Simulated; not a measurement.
**CHB (triplet): correlated methods under varied settings at a displaced geometry (v2)**

What do other methods and options give for CHB (triplet) at this geometry, and how long do they take?

The runs use an electronic-structure code, Gaussian basis; the settings change from run to run.

21 further runs of the same task are left out: 7 that didn't finish, 14 set aside as unsound or not needed. Runs told in other sessions of the task aren't counted.

**1. What is computed**

The geometry is a PBE0/def2-TZVP stationary point (not a proven minimum) with its atoms shifted at random (size 0.100 Å).

3 atoms, charge 0, spin multiplicity 3.

Atoms are counted from 1 here; the program's logs count them from 0.

Bond lengths: B1–C2 1.352 Å, C2–H3 1.082 Å. Angles: B1–C2–H3 168.7°.

**2. MP2 on ROHF/STO-3G**

The input, in.yaml:

```yaml
crystal:
  periodic: [false, false, false]
  atoms:
    - {symbol: B, position_ang: [0.084376, 0.005225, 1.254198]}
    - {symbol: C, position_ang: [-0.080498, 0.013599, -0.087608]}
    - {symbol: H, position_ang: [-0.003878, -0.018825, -1.166590]}
basis:
  gaussian: {orbitals: STO-3G}
magnetization: {spin_polarized: false, initial_magnetization: 2}
correlation: {method: mp2, electrons: outside_noble_gas}
scf: {lower_state_search: full}
output: {forces: true}
```

Launch:

```sh
$ dft run in.yaml --threads 1 --pin off --events-out ev --progress --plain --max-ram 2393MiB
```

The log of the run (excerpt; [...] marks lines left out):

```text
Functional definition: HF
  name "HF"
  cite "Fock, Z. Phys. 61, 126 (1930) doi:10.1007/BF01340294"
  parent pbe
[...]
139 factors; integrals over basis functions are off by at most 6.9e-5 eV
[...]
a density is far from that of the atoms, so the factors are made again for it
144 factors; integrals over basis functions are off by at most 1.6e-5 eV
[...]
mean field -1690.29985062 eV, -62.1173737839 hartree, gradient 8.6e-7 eV, S^2 2.000000; 15 other end points of the search recorded, 0 dependent functions left out
[...]
2 core orbitals not correlated: weight in the atoms' cores, before any rotation towards them, 1.000 or more for the frozen orbitals, at most 0.000 for the correlated occupied ones
reference -1690.29985062 eV, -62.1173737839 hartree; 5, 3 occupied and 4, 6 virtual orbitals, 144 factors
second order -2.34633874 eV of doubles, -0.02585063 eV of singles
[...]
Total energy: -1692.67203999 eV, -62.2045501354 hartree
Atom 0 at     0.084376     0.005225     1.254198 Å, force    -0.277386     0.040758    -0.666076 eV/Å
Atom 1 at    -0.080498     0.013599    -0.087608 Å, force     0.492712    -0.074491     1.058230 eV/Å
Atom 2 at    -0.003878    -0.018825    -1.166590 Å, force    -0.215326     0.033732    -0.392154 eV/Å
Dipole moment:     0.016884    -0.003993    -0.049696 e Å
```

Wall time 0.39 s (1 thread of Arm Neoverse V1, shared host).

**3. CCSDT on UHF/6-31G**

The input, in.yaml:

```yaml
crystal:
  periodic: [false, false, false]
  atoms:
    - {symbol: B, position_ang: [0.084376, 0.005225, 1.254198]}
    - {symbol: C, position_ang: [-0.080498, 0.013599, -0.087608]}
    - {symbol: H, position_ang: [-0.003878, -0.018825, -1.166590]}
basis:
  gaussian: {orbitals: 6-31G}
magnetization: {spin_polarized: true, initial_magnetization: 2}
correlation: {method: ccsdt, electrons: outside_noble_gas, diis_vectors: 12}
output: {forces: true}
```

Same command.

The log of the run (excerpt; [...] marks lines left out):

```text
Functional definition: HF
  name "HF"
  cite "Fock, Z. Phys. 61, 126 (1930) doi:10.1007/BF01340294"
  parent pbe
[...]
440 factors; integrals over basis functions are off by at most 1.1e-7 eV
[...]
mean field -1712.51198876 eV, -62.9336548047 hartree, gradient 2.5e-6 eV, S^2 2.090779; 10 other end points of the search recorded, 0 dependent functions left out
determinant -1712.51198876 eV, -62.9336548047 hartree, with singles and doubles -1715.90144503 eV, -63.0582150252 hartree
determinant -1712.49844773 eV, -62.9331571808 hartree, with singles and doubles -1715.88947414 eV, -63.0577751029 hartree
determinant -1711.46965009 eV, -62.8953495652 hartree, with singles and doubles -1714.44656724 eV, -63.0047492524 hartree
determinant -1712.51198876 eV, -62.9336548047 hartree, with singles and doubles -1715.90491586 eV, -63.0583425758 hartree
determinant -1712.49844773 eV, -62.9331571808 hartree, with singles and doubles -1715.89254817 eV, -63.0578880714 hartree
2 core orbitals not correlated: weight in the atoms' cores, before any rotation towards them, 1.000 or more for the frozen orbitals, at most 0.000 for the correlated occupied ones
reference -1712.51198876 eV, -62.9336548047 hartree; 5, 3 occupied and 13, 15 virtual orbitals, 440 factors
second order -2.76541800 eV of doubles, -0.00000000 eV of singles
cycle   1  -3.07517667 eV  change   -3.1e-1 eV  update   7.2e-2
[...]
cycle   3  -3.52958979 eV  change   -1.5e-9 eV  update   4.3e-9
[...]
Total energy: -1716.04157855 eV, -63.0633648369 hartree
Atom 0 at     0.084376     0.005225     1.254198 Å, force     0.177351     0.004099     2.225419 eV/Å
Atom 1 at    -0.080498     0.013599    -0.087608 Å, force    -0.056364    -0.027095    -2.246308 eV/Å
Atom 2 at    -0.003878    -0.018825    -1.166590 Å, force    -0.120987     0.022996     0.020889 eV/Å
Dipole moment:     0.029100    -0.007728    -0.136136 e Å
```

It took 7 s on 1 thread of Arm Neoverse V1, shared host.

From the report: ⟨S²⟩ of the determinant 2.091 (pure triplet: 2.00); correlation -3.5296 eV; T1 0.038; largest double amplitude 0.13.

**4. CCSDT on UHF/cc-pVDZ**

Changes to in.yaml since step 3:

```diff
@@ -7,5 +7,4 @@
 basis:
-  gaussian: {orbitals: 6-31G}
+  gaussian: {orbitals: cc-pVDZ}
 magnetization: {spin_polarized: true, initial_magnetization: 2}
-correlation: {method: ccsdt, electrons: outside_noble_gas, diis_vectors: 12}
-output: {forces: true}
+correlation: {method: ccsdt, electrons: all}
```

Launched as before.

The log of the run (excerpt; [...] marks lines left out):

```text
Functional definition: HF
  name "HF"
  cite "Fock, Z. Phys. 61, 126 (1930) doi:10.1007/BF01340294"
  parent pbe
[...]
578 factors; integrals over basis functions are off by at most 9.6e-8 eV
[...]
mean field -1713.24930959 eV, -62.9607508453 hartree, gradient 1.8e-6 eV, S^2 2.071682; 10 other end points of the search recorded, 0 dependent functions left out
determinant -1713.24930959 eV, -62.9607508453 hartree, with singles and doubles -1718.21004250 eV, -63.1430544173 hartree
determinant -1713.23120882 eV, -62.9600856543 hartree, with singles and doubles -1718.19074778 eV, -63.1423453493 hartree
determinant -1712.34250578 eV, -62.9274264198 hartree, with singles and doubles -1717.04262739 eV, -63.1001527034 hartree
determinant -1713.24930959 eV, -62.9607508453 hartree, with singles and doubles -1718.21288635 eV, -63.1431589268 hartree
determinant -1713.23120882 eV, -62.9600856543 hartree, with singles and doubles -1718.19284947 eV, -63.1424225852 hartree
reference -1713.24930959 eV, -62.9607508453 hartree; 7, 5 occupied and 26, 28 virtual orbitals, 578 factors
second order -4.27074394 eV of doubles, -0.00000000 eV of singles
cycle   1  -4.68273894 eV  change   -4.1e-1 eV  update   7.3e-2
[...]
cycle  23  -5.18608265 eV  change    5.1e-7 eV  update   3.7e-7
Total energy: -1718.43539224 eV, -63.1513358675 hartree
```

Wall time 12 s (1 thread of Arm Neoverse V1, shared host).

From the report: ⟨S²⟩ of the determinant 2.072 (pure triplet: 2.00); correlation -5.1861 eV; T1 0.030; largest double amplitude 0.11.

**5. CCSDT(Q) on ROHF/6-31G**

The input, in.yaml:

```yaml
crystal:
  periodic: [false, false, false]
  atoms:
    - {symbol: B, position_ang: [0.084376, 0.005225, 1.254198]}
    - {symbol: C, position_ang: [-0.080498, 0.013599, -0.087608]}
    - {symbol: H, position_ang: [-0.003878, -0.018825, -1.166590]}
basis:
  gaussian: {orbitals: 6-31G}
magnetization: {spin_polarized: false, initial_magnetization: 2}
correlation: {method: ccsdt_q, electrons: outside_noble_gas}
scf: {lower_state_search: off}
output: {forces: true}
```

Launched as before.

The log of the run (excerpt; [...] marks lines left out):

```text
Functional definition: HF
  name "HF"
  cite "Fock, Z. Phys. 61, 126 (1930) doi:10.1007/BF01340294"
  parent pbe
[...]
440 factors; integrals over basis functions are off by at most 1.1e-7 eV
[...]
mean field -1712.40937754 eV, -62.9298839117 hartree, gradient 2.3e-6 eV, S^2 2.000000; 0 other end points of the search recorded, 0 dependent functions left out
2 core orbitals not correlated: weight in the atoms' cores, before any rotation towards them, 1.000 or more for the frozen orbitals, at most 0.000 for the correlated occupied ones
reference -1712.40937754 eV, -62.9298839117 hartree; 5, 3 occupied and 13, 15 virtual orbitals, 440 factors
second order -2.90323314 eV of doubles, -0.02413360 eV of singles
cycle   1  -3.23433488 eV  change   -3.1e-1 eV  update   7.3e-2
[...]
cycle   4  -3.63206589 eV  change   -2.4e-9 eV  update   4.7e-9
perturbative correction -0.00934808 eV, -0.0003435356 hartree
[...]
Total energy: -1716.05079150 eV, -63.0637034067 hartree
Atom 0 at     0.084376     0.005225     1.254198 Å, force     0.181621     0.003731     2.251186 eV/Å
Atom 1 at    -0.080498     0.013599    -0.087608 Å, force    -0.062354    -0.026324    -2.267175 eV/Å
Atom 2 at    -0.003878    -0.018825    -1.166590 Å, force    -0.119267     0.022592     0.015988 eV/Å
Dipole moment:     0.028510    -0.007667    -0.139066 e Å
Checks for a lower state left out: starts, cluster_reference, orbital_swaps, neighbouring_geometries, increment
```

It took 18 s on 1 thread of Arm Neoverse V1, shared host.

From the report: correlation -3.6414 eV; T1 0.024; largest double amplitude 0.13.

**6. CCSDT(Q)/6-31G**

Changes to in.yaml since step 5:

```diff
@@ -9,4 +9,4 @@
 magnetization: {spin_polarized: false, initial_magnetization: 2}
+hamiltonian: {xc: {name: PBE0}}
 correlation: {method: ccsdt_q, electrons: outside_noble_gas}
-scf: {lower_state_search: off}
 output: {forces: true}
```

The command is unchanged.

The log of the run (excerpt; [...] marks lines left out):

```text
Functional definition: PBE0
  name "PBE0"
  cite "Adamo & Barone, J. Chem. Phys. 110, 6158 (1999) doi:10.1063/1.478522"
  cite "Perdew, Burke & Ernzerhof, Phys. Rev. Lett. 77, 3865 (1996) doi:10.1103/PhysRevLett.77.3865"
  parent pbe
[...]
440 factors; integrals over basis functions are off by at most 1.1e-7 eV
[...]
mean field -1720.67725293 eV, -63.2337227284 hartree, gradient 3.4e-6 eV, S^2 2.000000; 5 other end points of the search recorded, 0 dependent functions left out
[...]
2 core orbitals not correlated: weight in the atoms' cores, before any rotation towards them, 1.000 or more for the frozen orbitals, at most 0.000 for the correlated occupied ones
reference -1712.28378979 eV, -62.9252686473 hartree; 5, 3 occupied and 13, 15 virtual orbitals, 440 factors
second order -3.03753119 eV of doubles, -0.10472092 eV of singles
cycle   1  -3.35483551 eV  change   -2.2e-1 eV  update   7.0e-2
[...]
cycle   3  -3.73294396 eV  change   -5.2e-9 eV  update   6.3e-9
perturbative correction -0.01087705 eV, -0.0003997243 hartree
[...]
Total energy: -1716.02761080 eV, -63.0628515317 hartree
Atom 0 at     0.084376     0.005225     1.254198 Å, force     0.182359     0.003671     2.255810 eV/Å
Atom 1 at    -0.080498     0.013599    -0.087608 Å, force    -0.063387    -0.026188    -2.270638 eV/Å
Atom 2 at    -0.003878    -0.018825    -1.166590 Å, force    -0.118972     0.022518     0.014828 eV/Å
Dipole moment:     0.028493    -0.007664    -0.139069 e Å
```

Wall time 20 s (1 thread of Arm Neoverse V1, shared host).

From the report: correlation -3.7438 eV; T1 0.017; largest double amplitude 0.13. The orbitals are Kohn-Sham ones, so correlation energy and T1 don't compare with those on Hartree-Fock orbitals.

**7. The runs in one table**

Where basis and cores are those of an earlier FCI/6-31G run (-1716.0518 eV), and the records show the same count of frozen orbitals and kind of state, the miss against it is given; a blank cell means that this couldn't be shown.

| level | correlated | functions | energy (eV) | from FCI (meV) | time |
| --- | --- | --- | --- | --- | --- |
| MP2 on ROHF/STO-3G | outside noble gas | 11 | -1692.6720 |  | 0.39 s |
| CCSDT on UHF/6-31G | outside noble gas | 20 | -1716.0416 | 10.2 | 7 s |
| CCSDT on UHF/cc-pVDZ | all | 33 | -1718.4354 |  | 12 s |
| CCSDT(Q) on ROHF/6-31G | outside noble gas | 20 | -1716.0508 | 1.0 | 18 s |
| CCSDT(Q)/6-31G (on PBE0 orbitals) | outside noble gas | 20 | -1716.0276 | 24.2 | 20 s |

**8. Outcome**

```
quantity                                    value
    runs                                        5
quickest               MP2 on ROHF/STO-3G, 0.39 s
 slowest  CCSDT(Q)/6-31G (on PBE0 orbitals), 20 s
```

**Reading.** Total energies in different bases, with other cores or another treatment of relativity can't be set against each other. CCSDT(Q)/6-31G (on PBE0 orbitals) took 50 times as long as MP2 on ROHF/STO-3G; the jobs differ in more than the method. Among the correlated runs with a miss given, it spans +1 to +24 meV. Cores frozen from Kohn-Sham orbitals shift the total energy.
